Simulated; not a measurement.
# C₃H₈N₂: single points with varied inputs

How do the results and run time of C₃H₈N₂ respond when the settings are drawn wide?

Program: an electronic-structure code, Gaussian basis. Level of theory: the settings change from run to run. These are calculated values, not measurements.

### 1 The geometry

The structure was relaxed beforehand with PBE0-D4 in a triple-zeta def2 set.

SMILES `NC1(N)CC1`, 13 atoms, charge 0, spin multiplicity 1.

Atoms are counted from 1 here; the program's logs count them from 0.

Bond lengths: N1–C2 1.442 Å, N1–H6 1.012 Å, N1–H7 1.014 Å, C2–N3 1.429 Å, C2–C4 1.501 Å, C2–C5 1.490 Å, N3–H8 1.014 Å, N3–H9 1.014 Å, C4–C5 1.510 Å, C4–H10 1.083 Å, C4–H11 1.083 Å, C5–H12 1.082 Å, C5–H13 1.084 Å. Angles: C2–N1–H6 111.5°, C2–N1–H7 110.9°, H6–N1–H7 107.6°, N1–C2–N3 115.3°, N1–C2–C4 121.5°, N1–C2–C5 117.3°, N3–C2–C4 115.0°, N3–C2–C5 116.2°, C4–C2–C5 60.6°, C2–N3–H8 110.5°, C2–N3–H9 109.2°, H8–N3–H9 107.3°, C2–C4–C5 59.3°, C2–C4–H10 117.5°, C2–C4–H11 118.1°, C5–C4–H10 117.5°, C5–C4–H11 117.5°, H10–C4–H11 115.5° and more.

### 2 revPBE/def2-mTZVP

Options: density fitting with cc-pVTZ-jkfit, high accuracy.

File in.yaml:

```yaml
crystal:
  periodic: [false, false, false]
  atoms:
    - {symbol: N, position_ang: [-1.162473, 0.898208, 0.508862]}
    - {symbol: C, position_ang: [-0.129294, -0.063953, 0.217013]}
    - {symbol: N, position_ang: [-0.131717, -1.232271, 1.040423]}
    - {symbol: C, position_ang: [0.372899, -0.275150, -1.181328]}
    - {symbol: C, position_ang: [1.209198, 0.466709, -0.166547]}
    - {symbol: H, position_ang: [-0.942806, 1.807369, 0.123605]}
    - {symbol: H, position_ang: [-2.051046, 0.606211, 0.116866]}
    - {symbol: H, position_ang: [-0.931852, -1.816258, 0.825871]}
    - {symbol: H, position_ang: [-0.213013, -0.955536, 2.012497]}
    - {symbol: H, position_ang: [-0.088067, 0.306123, -1.970837]}
    - {symbol: H, position_ang: [0.693953, -1.270153, -1.462415]}
    - {symbol: H, position_ang: [2.072179, -0.043956, 0.239015]}
    - {symbol: H, position_ang: [1.322438, 1.537957, -0.288228]}
basis:
  gaussian: {orbitals: def2-mTZVP, fitting: {mean_field: cc-pVTZ-jkfit}}
hamiltonian: {xc: {name: revPBE}}
accuracy: high
output: {forces: true}
```

Launch:

```console
$ dft run in.yaml --threads 4 --pin off --events-out ev --progress --plain --max-ram 10444MiB
```

What it wrote:

```text
Functional definition: revPBE
  name "revPBE"
  cite "Zhang & Yang, Phys. Rev. Lett. 80, 890 (1998) doi:10.1103/PhysRevLett.80.890"
  cite "Perdew, Burke & Ernzerhof, Phys. Rev. Lett. 77, 3865 (1996) doi:10.1103/PhysRevLett.77.3865"
  parameter kappa = 1.245
  parameter beta = 0.06672455060314922
  exchange = pbe_x(kappa = kappa, mu = beta*pi^2/3)
  correlation = pbe_c(beta = beta)
635 factors; integrals over basis functions are off by at most 1.2e-1 eV
mean field evaluation 1: about -6202.0334 eV, gradient 9.3e1 eV
mean field evaluation 2: about -6151.5183 eV, gradient 1.6e2 eV
mean field evaluation 4: about -6219.7674 eV, gradient 1.6e1 eV
mean field evaluation 8: about -6220.3144 eV, gradient 3.0e-1 eV
mean field evaluation 16: about -6220.3146 eV, gradient 1.3e-5 eV
mean field -6220.31457214 eV, -228.5923442455 hartree, gradient 6.2e-8 eV, S^2 0.000000; 0 other end points of the search recorded, 0 dependent functions left out
the calculation of the forces begins
reference -6220.31457707 eV, -228.5923444265 hartree; 20, 20 occupied and 99, 99 virtual orbitals, 635 factors
Total energy: -6220.31457707 eV, -228.5923444265 hartree
Atom 0 at    -1.162473     0.898208     0.508862 Å, force    -0.172160     0.217144     0.659013 eV/Å
Atom 1 at    -0.129294    -0.063953     0.217013 Å, force    -0.228055    -0.013323     0.097688 eV/Å
Atom 2 at    -0.131717    -1.232271     1.040423 Å, force     0.530219    -0.480947     0.018725 eV/Å
Atom 3 at     0.372899    -0.275150    -1.181328 Å, force     0.040001    -0.183937    -0.448784 eV/Å
Atom 4 at     1.209198     0.466709    -0.166547 Å, force     0.411213     0.210256     0.029458 eV/Å
Atom 5 at    -0.942806     1.807369     0.123605 Å, force     0.062658     0.465695    -0.216404 eV/Å
Atom 6 at    -2.051046     0.606211     0.116866 Å, force    -0.447810    -0.131188    -0.234596 eV/Å
Atom 7 at    -0.931852    -1.816258     0.825871 Å, force    -0.424744    -0.282583    -0.083529 eV/Å
Atom 8 at    -0.213013    -0.955536     2.012497 Å, force    -0.086029     0.142050     0.476919 eV/Å
Atom 9 at    -0.088067     0.306123    -1.970837 Å, force    -0.125166     0.137285    -0.246876 eV/Å
Atom 10 at     0.693953    -1.270153    -1.462415 Å, force     0.100659    -0.272854    -0.130827 eV/Å
Atom 11 at     2.072179    -0.043956     0.239015 Å, force     0.256888    -0.109789     0.110996 eV/Å
Atom 12 at     1.322438     1.537957    -0.288228 Å, force     0.082326     0.302189    -0.031782 eV/Å
Dipole moment:    -0.246832     0.110376    -0.180573 e Å
```

Wall time 2.3 s (4 threads of Arm Neoverse V2, shared host).

Largest force 0.716 eV/Å, dipole 1.56 D.

### 3 PBEsol/cc-pVTZ

This run has D3(BJ) with three-body dispersion, relativity set to none, high accuracy, the search for lower states set to full.

in.yaml, as its differences from that of step 2:

```diff
@@ -17,5 +17,6 @@
 basis:
-  gaussian: {orbitals: def2-mTZVP, fitting: {mean_field: cc-pVTZ-jkfit}}
-hamiltonian: {xc: {name: revPBE}}
+  gaussian: {orbitals: cc-pVTZ}
+hamiltonian: {xc: {name: PBEsol}, dispersion: d3bjatm, pseudopotentials: {relativity: none}}
 accuracy: high
+scf: {lower_state_search: full}
 output: {forces: true}
```

Launched as before.

What it wrote:

```text
Functional definition: PBEsol
  name "PBEsol"
  cite "Perdew et al., Phys. Rev. Lett. 100, 136406 (2008) doi:10.1103/PhysRevLett.100.136406"
  cite "Perdew, Burke & Ernzerhof, Phys. Rev. Lett. 77, 3865 (1996) doi:10.1103/PhysRevLett.77.3865"
  parent pbesol
  exchange = pbesol_x
  correlation = pbesol_c
4779 factors; integrals over basis functions are off by at most 4.8e-9 eV
mean field evaluation 1: about -6171.8930 eV, gradient 9.2e1 eV
mean field evaluation 2: about -6171.8824 eV, gradient 9.2e1 eV
mean field evaluation 4: about -6188.6727 eV, gradient 1.9e1 eV
mean field evaluation 8: about -6189.5016 eV, gradient 5.9e-1 eV
mean field evaluation 16: about -6189.4996 eV, gradient 2.9e-4 eV
mean field -6189.49962209 eV, -227.4599157182 hartree, gradient 4.9e-8 eV, S^2 0.000000; 0 other end points of the search recorded, 0 dependent functions left out
the calculation of the forces begins
reference -6189.49962609 eV, -227.4599158651 hartree; 20, 20 occupied and 242, 242 virtual orbitals, 4779 factors
Total energy: -6189.58866363 eV, -227.4631879344 hartree
Atom 0 at    -1.162473     0.898208     0.508862 Å, force     0.198032    -0.146077     0.417180 eV/Å
Atom 1 at    -0.129294    -0.063953     0.217013 Å, force    -0.162815    -0.024615     0.119239 eV/Å
Atom 2 at    -0.131717    -1.232271     1.040423 Å, force     0.432226    -0.029912    -0.277200 eV/Å
Atom 3 at     0.372899    -0.275150    -1.181328 Å, force     0.044724    -0.011320     0.019110 eV/Å
Atom 4 at     1.209198     0.466709    -0.166547 Å, force    -0.047632     0.007911    -0.049756 eV/Å
Atom 5 at    -0.942806     1.807369     0.123605 Å, force     0.107343     0.436727    -0.182991 eV/Å
Atom 6 at    -2.051046     0.606211     0.116866 Å, force    -0.405403    -0.138122    -0.183379 eV/Å
Atom 7 at    -0.931852    -1.816258     0.825871 Å, force    -0.361766    -0.264963    -0.097023 eV/Å
Atom 8 at    -0.213013    -0.955536     2.012497 Å, force    -0.050593     0.140858     0.441266 eV/Å
Atom 9 at    -0.088067     0.306123    -1.970837 Å, force    -0.149426     0.180476    -0.220300 eV/Å
Atom 10 at     0.693953    -1.270153    -1.462415 Å, force     0.113206    -0.308575    -0.080670 eV/Å
Atom 11 at     2.072179    -0.043956     0.239015 Å, force     0.251542    -0.170630     0.132327 eV/Å
Atom 12 at     1.322438     1.537957    -0.288228 Å, force     0.030561     0.328240    -0.037804 eV/Å
Dipole moment:    -0.234183     0.103039    -0.154545 e Å
```

Wall time 20 s (4 threads of Arm Neoverse V2, shared host); peak memory 2 GiB.

Largest force 0.514 eV/Å, dipole 1.44 D.

### 4 wB97X/STO-3G

This run has multiplicity 3.

in.yaml, as its differences from that of step 3:

```diff
@@ -17,6 +17,4 @@
 basis:
-  gaussian: {orbitals: cc-pVTZ}
-hamiltonian: {xc: {name: PBEsol}, dispersion: d3bjatm, pseudopotentials: {relativity: none}}
-accuracy: high
-scf: {lower_state_search: full}
-output: {forces: true}
+  gaussian: {orbitals: STO-3G}
+magnetization: {spin_polarized: true, initial_magnetization: 2}
+hamiltonian: {xc: {name: wB97X}}
```

Same command.

What it wrote:

```text
Functional definition: wB97X
  name "wB97X"
  cite "Chai & Head-Gordon, J. Chem. Phys. 128, 084106 (2008) doi:10.1063/1.2834918"
  cite "Becke, J. Chem. Phys. 107, 8554 (1997) doi:10.1063/1.475007"
  parameter omega = 0.3/bohr
  parameter cx = 0.157706
  parameter cx1 = 0.726479
  parameter cx2 = 1.04760
  parameter cx3 = -5.70635
  parameter cx4 = 13.2794
  parameter css1 = -4.33879
  parameter css2 = 18.2308
  parameter css3 = -31.7430
  parameter css4 = 17.2901
  parameter cos1 = 2.37031
  parameter cos2 = -11.3995
  parameter cos3 = 6.58405
  parameter cos4 = -3.78132
  # The coefficients of nought are those of the uniform gas.
  exchange = spin_sum(e_x_unif_sr(omega)*poly(b97_u_x, 1 - cx, cx1, cx2, cx3, cx4)) + cx*exact_x_sr(omega)
      + exact_x_lr(omega)
  correlation = spin_sum(e_c_pw_same_spin*poly(b97_u_same, 1, css1, css2, css3, css4))
      + integral(e_c_pw_opposite_spin*poly(b97_u_opposite, 1, cos1, cos2, cos3, cos4))
463 factors; integrals over basis functions are off by at most 3.3e-5 eV
182 factors; integrals over basis functions are off by at most 1.5e-6 eV
mean field evaluation 1: about -6129.5219 eV, gradient 1.3e1 eV
mean field evaluation 2: about -6130.4672 eV, gradient 7.0e0 eV
mean field evaluation 4: about -6130.7530 eV, gradient 5.0e-1 eV
mean field evaluation 8: about -6130.7259 eV, gradient 5.0e-2 eV
mean field evaluation 16: about -6130.7262 eV, gradient 6.7e-3 eV
mean field evaluation 32: about -6130.7262 eV, gradient 8.3e-6 eV
mean field -6130.72622744 eV, -225.3000333030 hartree, gradient 8.3e-6 eV, S^2 2.005274; 2 other end points of the search recorded, 0 dependent functions left out
reference -6130.72620725 eV, -225.3000325608 hartree; 21, 19 occupied and 12, 14 virtual orbitals, 463 factors
Total energy: -6130.72620725 eV, -225.3000325608 hartree
```

Wall time 3.3 s (4 threads of Arm Neoverse V2, shared host).

⟨S²⟩ 2.005.

### 5 RPA/def2-TZVP

Options: multiplicity 3, a grid of angular degree 23, correlated electrons set to outside_noble_gas, the search for lower states set to full.

in.yaml, as its differences from that of step 4:

```diff
@@ -17,4 +17,6 @@
 basis:
-  gaussian: {orbitals: STO-3G}
+  gaussian: {orbitals: def2-TZVP, final_grid: {core_spheres: 8, valence_spheres: 7, degree: 23}}
 magnetization: {spin_polarized: true, initial_magnetization: 2}
-hamiltonian: {xc: {name: wB97X}}
+hamiltonian: {xc: {name: HF}}
+correlation: {method: rpa, electrons: outside_noble_gas}
+scf: {lower_state_search: full}
```

Same command.

What it wrote:

```text
Functional definition: HF
  name "HF"
  cite "Fock, Z. Phys. 61, 126 (1930) doi:10.1007/BF01340294"
  parent pbe
  exchange = exact_x
  correlation = 0
1398 factors; integrals over basis functions are off by at most 1.1e-3 eV
mean field evaluation 1: about -6170.9956 eV, gradient 2.8e1 eV
mean field evaluation 2: about -6171.0010 eV, gradient 2.8e1 eV
mean field evaluation 4: about -6175.5051 eV, gradient 4.0e0 eV
mean field evaluation 8: about -6176.6014 eV, gradient 1.2e0 eV
mean field evaluation 16: about -6176.6812 eV, gradient 2.1e-6 eV
mean field evaluation 32: about -6176.3785 eV, gradient 2.7e-1 eV
mean field evaluation 64: about -6116.2567 eV, gradient 6.3e1 eV
mean field evaluation 96: about -6176.6576 eV, gradient 3.0e-1 eV
mean field evaluation 128: about -6176.6768 eV, gradient 2.2e-1 eV
mean field evaluation 160: about -6176.6794 eV, gradient 2.8e-1 eV
mean field evaluation 192: about -6176.5873 eV, gradient 1.3e0 eV
mean field -6176.68116490 eV, -226.9888461052 hartree, gradient 1.9e-6 eV, S^2 2.015083; 12 other end points of the search recorded, 0 dependent functions left out
5 core orbitals not correlated: weight in the atoms' cores, before any rotation towards them, 1.000 or more for the frozen orbitals, at most 0.000 for the correlated occupied ones
reference -6176.68116490 eV, -226.9888461052 hartree; 16, 14 occupied and 182, 184 virtual orbitals, 1398 factors
Total energy: -6205.28065492 eV, -228.0398579780 hartree
```

It took 21 s on 4 threads of Arm Neoverse V2, shared host; peak memory 0.54 GiB.

⟨S²⟩ 2.015.

(Part 1 of 2 ends here.)
